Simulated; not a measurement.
**CdCo3N (Pm-3m)**

Computed with DFT r2SCAN, scalar-relativistic, plane waves, PAW.

Plane waves to 500 eV, a k mesh through Γ of 10×10×10 on the computed 5-atom cell and Gaussian smearing (0.10 eV); collinear spin from starting moments 0 1.37 1.37 1.37 0.14 μB.

The structure is relaxed at this level of theory with its symmetry kept. Whether it is the stable form of this composition wasn't checked.

```xyz
5
Lattice="3.8195 0.0000 0.0000 0.0000 3.8195 0.0000 0.0000 0.0000 3.8195" Properties=species:S:1:pos:R:3 pbc="T T T"
Cd    0.0000    0.0000    0.0000
Co    0.0000    1.9098    1.9098
Co    1.9098    0.0000    1.9098
Co    1.9098    1.9098    0.0000
N     1.9098    1.9098    1.9098
```

(1) Formation energy from the elements' standard states (uncorrected)?

(2) Density of states at the Fermi level?

(3) Löwdin character within 0.5 eV of the Fermi level?

(4) Bulk modulus?

(5) Its pressure derivative?

(6) Bader charges (e)?

(7) Total moment?

(8) Site moments (μB; atoms counted from 1 over the whole cell)?

The state reached may not be the lowest one.

Only this magnetic start was tried.

Answers

(1) +0.057 eV/atom.

(2) 2.71 states/eV per cell.

(3) Co 3d 89 %.

(4) 200 GPa.

(5) 5.1.

(6) Cd (1 in the cell) 0.17, Co (3 in the cell) 0.40, N (1 in the cell) -1.38.

(7) 3.74 μB per cell.

(8) Cd (atom 1) -0.06, Co (atom 2) 1.24, Co (atom 3) 1.24, Co (atom 4) 1.24, N (atom 5) 0.12.

Timing: 12 of the runs behind this (inputs of 2 to 5 atoms) needed 21 s to 5 min of wall time each (median 2 min), on one thread of Arm Neoverse V1 (where recorded). Among them: r2SCAN single point (8 runs), 92 s to 5 min each; r2SCAN cell relaxation, 4.9 min. Each time covers all that its run computed. Some hosts were shared with other jobs. The program was a development build.
